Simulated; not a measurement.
# BH2− (triplet): one geometry, many settings at distance B1–H2 = 0.989 Å

Aim: run BH2− (triplet) at one geometry under a spread of methods and options, and see what each costs and gives.

Computed with an electronic-structure code, Gaussian basis. Level: the settings change from run to run.

16 further runs of the same task are left out: 3 for a known fault of the program, 13 that didn't finish.

## Step 1: The geometry

The geometry derives from a PBE0/def2-TZVPD stationary point (not a proven minimum). One bond is set to the value named and the two fragments are kept rigid.

3 atoms, charge -1, spin multiplicity 3.

Atoms are counted from 1 here; the program's logs count them from 0.

Bond lengths: B1–H2 0.989 Å, B1–H3 1.209 Å. Angles: H2–B1–H3 128.9°.

## Step 2: CCSD on UHF/6-31++G**

in.yaml reads:

```yaml
crystal:
  periodic: [false, false, false]
  atoms:
    - {symbol: B, position_ang: [0.000000, -0.074440, -0.015608]}
    - {symbol: H, position_ang: [0.000000, 0.351782, -0.908052]}
    - {symbol: H, position_ang: [0.000000, 0.446644, 1.075465]}
basis:
  gaussian: {orbitals: "6-31++G**"}
total_charge: -1
magnetization: {spin_polarized: true, initial_magnetization: 2}
correlation: {method: ccsd, electrons: all}
output: {forces: true}
```

Run with:

```bash
$ dft run in.yaml --threads 1 --pin off --events-out ev --progress --plain --max-ram 2393MiB
```

The log of the run, shortened:

```text
Functional definition: HF
  name "HF"
  cite "Fock, Z. Phys. 61, 126 (1930) doi:10.1007/BF01340294"
  parent pbe
[...]
278 factors; integrals over basis functions are off by at most 1.2e-3 eV
[...]
mean field -699.58010522 eV, -25.7090946744 hartree, gradient 3.7e-6 eV, S^2 2.007920; 7 other end points of the search recorded, 0 dependent functions left out
determinant -699.58010522 eV, -25.7090946744 hartree, with singles and doubles -702.41257697 eV, -25.8131860912 hartree
determinant -698.27979756 eV, -25.6613092493 hartree, with singles and doubles -700.83858445 eV, -25.7553429330 hartree
determinant -697.78089957 eV, -25.6429750864 hartree, with singles and doubles -700.31882685 eV, -25.7362421936 hartree
determinant -697.48005996 eV, -25.6319194344 hartree, with singles and doubles -699.97861629 eV, -25.7237396862 hartree
determinant -696.94429278 eV, -25.6122303540 hartree, with singles and doubles -699.61600528 eV, -25.7104139773 hartree
reference -699.58010522 eV, -25.7090946744 hartree; 5, 3 occupied and 26, 28 virtual orbitals, 278 factors
second order -2.34685398 eV of doubles, -0.00000000 eV of singles
cycle   1  -2.83252530 eV  change   -5.4e-5 eV  update   3.2e-4
[...]
cycle   8  -2.83255393 eV  change    4.5e-7 eV  update   4.0e-7
[...]
Total energy: -702.41265915 eV, -25.8131891113 hartree
Atom 0 at     0.000000    -0.074440    -0.015608 Å, force    -0.000000    -3.442152     8.063646 eV/Å
Atom 1 at     0.000000     0.351782    -0.908052 Å, force     0.000000     3.632808    -7.924575 eV/Å
Atom 2 at     0.000000     0.446644     1.075465 Å, force     0.000000    -0.190656    -0.139072 eV/Å
Dipole moment:     0.000000     0.344232    -0.046767 e Å
```

It took 1.2 s on 1 thread of Arm Neoverse V2, shared host.

From the report: ⟨S²⟩ of the determinant 2.008 (pure triplet: 2.00); correlation -2.8326 eV; T1 0.014; largest double amplitude 0.06.

## Step 3: CISD/6-31++G**

in.yaml reads:

```yaml
crystal:
  periodic: [false, false, false]
  atoms:
    - {symbol: B, position_ang: [0.000000, -0.074440, -0.015608]}
    - {symbol: H, position_ang: [0.000000, 0.351782, -0.908052]}
    - {symbol: H, position_ang: [0.000000, 0.446644, 1.075465]}
basis:
  gaussian: {orbitals: "6-31++G**", point_charges: [{charge: 1.00, position_ang: [2.631, 0.091, 0.090]}]}
total_charge: -1
magnetization: {spin_polarized: false, initial_magnetization: 2}
correlation: {active_space: {ras: {orbitals: [2, 2, 26], electrons: 6, max_holes: 2, max_particles: 2}, fixed_orbitals: true}}
```

The command is unchanged.

The log of the run:

```text
Functional definition: HF
  name "HF"
  cite "Fock, Z. Phys. 61, 126 (1930) doi:10.1007/BF01340294"
  parent pbe
  exchange = exact_x
  correlation = 0
278 factors; integrals over basis functions are off by at most 1.2e-3 eV
mean field evaluation 1: about -704.2209 eV, gradient 1.6e1 eV
mean field evaluation 2: about -704.2257 eV, gradient 1.6e1 eV
mean field evaluation 4: about -706.1497 eV, gradient 1.5e0 eV
mean field evaluation 8: about -706.1915 eV, gradient 2.8e-3 eV
a density is far from that of the atoms, so the factors are made again for it
289 factors; integrals over basis functions are off by at most 1.2e-3 eV
mean field evaluation 16: about -706.1915 eV, gradient 2.6e-6 eV
mean field -706.19153060 eV, -25.9520600758 hartree, gradient 2.7e-6 eV, S^2 2.000000; 1 other end points of the search recorded, 0 dependent functions left out
reference -706.19153060 eV, -25.9520600758 hartree; 5, 3 occupied and 26, 28 virtual orbitals, 289 factors
state -708.70494183 eV, -26.0444262347 hartree
Total energy: -708.70494183 eV, -26.0444262347 hartree
```

It took 0.36 s on 1 thread of Arm Neoverse V2, shared host.

From the report: 27,212 determinants.

## Step 4: CCSD/6-31++G**

in.yaml reads:

```yaml
crystal:
  periodic: [false, false, false]
  atoms:
    - {symbol: B, position_ang: [0.000000, -0.074440, -0.015608]}
    - {symbol: H, position_ang: [0.000000, 0.351782, -0.908052]}
    - {symbol: H, position_ang: [0.000000, 0.446644, 1.075465]}
basis:
  gaussian: {orbitals: "6-31++G**"}
total_charge: -1
magnetization: {spin_polarized: false, initial_magnetization: 2}
hamiltonian: {xc: {name: r2SCAN}}
correlation: {method: ccsd, electrons: outside_noble_gas}
accuracy: high
```

The command is unchanged.

The log of the run, shortened:

```text
Functional definition: r2SCAN
  name "r2SCAN"
  cite "Furness, Kaplan, Ning, Perdew & Sun, J. Phys. Chem. Lett. 11, 8208 (2020) doi:10.1021/acs.jpclett.0c02405"
  cite "Furness, Kaplan, Ning, Perdew & Sun, J. Phys. Chem. Lett. 11, 9248 (2020) doi:10.1021/acs.jpclett.0c03077"
  parent r2scan
[...]
564 factors; integrals over basis functions are off by at most 3.3e-9 eV
[...]
mean field -704.61911242 eV, -25.8942747736 hartree, gradient 5.0e-8 eV, S^2 2.000000; 0 other end points of the search recorded, 0 dependent functions left out
[...]
1 core orbitals not correlated: weight in the atoms' cores, before any rotation towards them, 1.000 or more for the frozen orbitals, at most 0.000 for the correlated occupied ones
reference -699.41496812 eV, -25.7030259977 hartree; 4, 2 occupied and 26, 28 virtual orbitals, 564 factors
second order -2.31843885 eV of doubles, -0.09716779 eV of singles
cycle   1  -2.73686493 eV  change   -3.2e-1 eV  update   4.0e-2
[...]
cycle  23  -2.84413181 eV  change   3.1e-10 eV  update  6.6e-10
Total energy: -702.25909993 eV, -25.8075459141 hartree
```

It took 2.7 s on 1 thread of Arm Neoverse V2, shared host.

From the report: correlation -2.8441 eV; T1 0.018; largest double amplitude 0.06. The orbitals are Kohn-Sham ones, so correlation energy and T1 don't compare with those on Hartree-Fock orbitals.

## Step 5: BCCD/6-31++G**

in.yaml reads:

```yaml
crystal:
  periodic: [false, false, false]
  atoms:
    - {symbol: B, position_ang: [0.000000, -0.074440, -0.015608]}
    - {symbol: H, position_ang: [0.000000, 0.351782, -0.908052]}
    - {symbol: H, position_ang: [0.000000, 0.446644, 1.075465]}
basis:
  gaussian: {orbitals: "6-31++G**", point_charges: [{charge: -1.00, position_ang: [3.282, -0.088, 0.247]}]}
total_charge: -1
magnetization: {spin_polarized: false, initial_magnetization: 2}
hamiltonian: {xc: {name: B3LYP}, pseudopotentials: {relativity: scalar}}
correlation: {method: bccd, electrons: all}
```

The command is unchanged.

The log of the run, shortened:

```text
Functional definition: B3LYP
  name "B3LYP"
  cite "Stephens, Devlin, Chabalowski & Frisch, J. Phys. Chem. 98, 11623 (1994) doi:10.1021/j100096a001"
  cite "Becke, Phys. Rev. A 38, 3098 (1988) doi:10.1103/PhysRevA.38.3098"
  cite "Lee, Yang & Parr, Phys. Rev. B 37, 785 (1988) doi:10.1103/PhysRevB.37.785"
  cite "Vosko, Wilk & Nusair, Can. J. Phys. 58, 1200 (1980) doi:10.1139/p80-159"
[...]
278 factors; integrals over basis functions are off by at most 1.2e-3 eV
[...]
a density is far from that of the atoms, so the factors are made again for it
288 factors; integrals over basis functions are off by at most 1.2e-3 eV
[...]
mean field -701.97992218 eV, -25.7972863210 hartree, gradient 3.2e-6 eV, S^2 2.000000; 3 other end points of the search recorded, 0 dependent functions left out
[...]
reference -696.09063645 eV, -25.5808590625 hartree; 5, 3 occupied and 26, 28 virtual orbitals, 288 factors
second order -2.38328224 eV of doubles, -0.17101422 eV of singles
cycle   1  -2.85043712 eV  change   -3.0e-1 eV  update   4.9e-2
[...]
cycle  11  -2.96721268 eV  change    1.0e-6 eV  update   7.4e-6
Total energy: -699.05784914 eV, -25.6899021174 hartree
Relativity: scalar
```

It took 1.2 s on 1 thread of Arm Neoverse V2, shared host.

From the report: correlation -2.9672 eV; largest double amplitude 0.07.

## Step 6: CCSD(T) on UHF/pcseg-2

in.yaml reads:

```yaml
crystal:
  periodic: [false, false, false]
  atoms:
    - {symbol: B, position_ang: [0.000000, -0.074440, -0.015608]}
    - {symbol: H, position_ang: [0.000000, 0.351782, -0.908052]}
    - {symbol: H, position_ang: [0.000000, 0.446644, 1.075465]}
basis:
  gaussian: {orbitals: pcseg-2}
total_charge: -1
magnetization: {spin_polarized: true, initial_magnetization: 2}
correlation: {method: ccsd_t, electrons: all, diis_vectors: 12}
```

Same command.

The log of the run, shortened:

```text
Functional definition: HF
  name "HF"
  cite "Fock, Z. Phys. 61, 126 (1930) doi:10.1007/BF01340294"
  parent pbe
[...]
330 factors; integrals over basis functions are off by at most 1.3e-3 eV
[...]
mean field -699.66623351 eV, -25.7122598307 hartree, gradient 2.0e-6 eV, S^2 2.009652; 1 other end points of the search recorded, 0 dependent functions left out
determinant -699.66623351 eV, -25.7122598307 hartree, with singles and doubles -703.05157530 eV, -25.8366688468 hartree
determinant -696.79782435 eV, -25.6068477385 hartree, with singles and doubles -699.84334916 eV, -25.7187687107 hartree
reference -699.66623351 eV, -25.7122598307 hartree; 5, 3 occupied and 53, 55 virtual orbitals, 330 factors
second order -2.84247776 eV of doubles, -0.00000000 eV of singles
cycle   1  -3.31780183 eV  change   -3.8e-1 eV  update   1.6e-2
[...]
cycle   8  -3.32943985 eV  change    3.0e-6 eV  update   7.7e-6
perturbative correction -0.08169243 eV, -0.0030021413 hartree
Total energy: -703.07736578 eV, -25.8376166295 hartree
```

Wall time 1.2 s (1 thread of Arm Neoverse V2, shared host).

From the report: ⟨S²⟩ of the determinant 2.010 (pure triplet: 2.00); correlation -3.4111 eV; T1 0.012; largest double amplitude 0.05.

## Step 7: CCSDT(Q)/6-31++G**

Edit in.yaml of step 6 so:

```diff
@@ -7,5 +7,7 @@
 basis:
-  gaussian: {orbitals: pcseg-2}
+  gaussian: {orbitals: "6-31++G**"}
 total_charge: -1
 magnetization: {spin_polarized: true, initial_magnetization: 2}
-correlation: {method: ccsd_t, electrons: all, diis_vectors: 12}
+hamiltonian: {xc: {name: PBE0}}
+correlation: {method: ccsdt_q, electrons: outside_noble_gas}
+output: {forces: true}
```

Same command.

The log of the run, shortened:

```text
Functional definition: PBE0
  name "PBE0"
  cite "Adamo & Barone, J. Chem. Phys. 110, 6158 (1999) doi:10.1063/1.478522"
  cite "Perdew, Burke & Ernzerhof, Phys. Rev. Lett. 77, 3865 (1996) doi:10.1103/PhysRevLett.77.3865"
  parent pbe
[...]
492 factors; integrals over basis functions are off by at most 1.8e-7 eV
[...]
mean field -704.01229411 eV, -25.8719746120 hartree, gradient 8.9e-7 eV, S^2 2.004006; 0 other end points of the search recorded, 0 dependent functions left out
1 core orbitals not correlated: weight in the atoms' cores, before any rotation towards them, 1.000 or more for the frozen orbitals, at most 0.000 for the correlated occupied ones
reference -699.47317866 eV, -25.7051651958 hartree; 4, 2 occupied and 26, 28 virtual orbitals, 492 factors
second order -2.30182772 eV of doubles, -0.06031363 eV of singles
cycle   1  -2.67502157 eV  change   -3.1e-1 eV  update   4.5e-2
[...]
cycle  14  -2.85600293 eV  change    2.1e-7 eV  update   7.3e-7
perturbative correction -0.00206319 eV, -0.0000758208 hartree
[...]
Total energy: -702.33124478 eV, -25.8101971883 hartree
Atom 0 at     0.000000    -0.074440    -0.015608 Å, force    -0.000000    -3.465659     8.056889 eV/Å
Atom 1 at     0.000000     0.351782    -0.908052 Å, force     0.000000     3.641546    -7.975109 eV/Å
Atom 2 at     0.000000     0.446644     1.075465 Å, force     0.000000    -0.175887    -0.081780 eV/Å
Dipole moment:    -0.000000     0.347906    -0.047088 e Å
```

Wall time 18 s (1 thread of Arm Neoverse V2, shared host); peak memory 0.38 GiB.

From the report: ⟨S²⟩ of the determinant 2.004 (pure triplet: 2.00); correlation -2.8581 eV; T1 0.011; largest double amplitude 0.07. The orbitals are Kohn-Sham ones, so correlation energy and T1 don't compare with those on Hartree-Fock orbitals.

## Step 8: The runs in one table

Where basis and cores are those of an earlier FCI/6-31++G** run (-702.3511 eV), and the state is the same kind, the miss against it is given.

```csv
level,correlated,functions,energy (eV),from FCI (meV),time
CCSD on UHF/6-31++G**,all,31,-702.4127,,1.2 s
CISD/6-31++G** (beside a point charge),outside noble gas,31,-708.7049,,0.36 s
CCSD/6-31++G** (on r2SCAN orbitals),outside noble gas,31,-702.2591,92.0,2.7 s
"BCCD/6-31++G** (beside a point charge, on B3LYP orbitals, relativity set)",all,31,-699.0578,,1.2 s
CCSD(T) on UHF/pcseg-2,all,58,-703.0774,,1.2 s
CCSDT(Q)/6-31++G** (on PBE0 orbitals),outside noble gas,31,-702.3312,19.8,18 s
```

## Step 9: Outcome

| quantity | value |
| --- | --- |
| runs | 6 |
| quickest | CISD/6-31++G** (beside a point charge), 0.36 s |
| slowest | CCSDT(Q)/6-31++G** (on PBE0 orbitals), 18 s |

What this shows: Total energies in different bases, with other cores or another treatment of relativity can't be set against each other. CCSDT(Q)/6-31++G** (on PBE0 orbitals) took 49 times as long as CISD/6-31++G** (beside a point charge); the jobs differ in more than the method. Among the correlated runs with a miss given, it spans +20 to +92 meV. Cores frozen from Kohn-Sham orbitals shift the total energy.
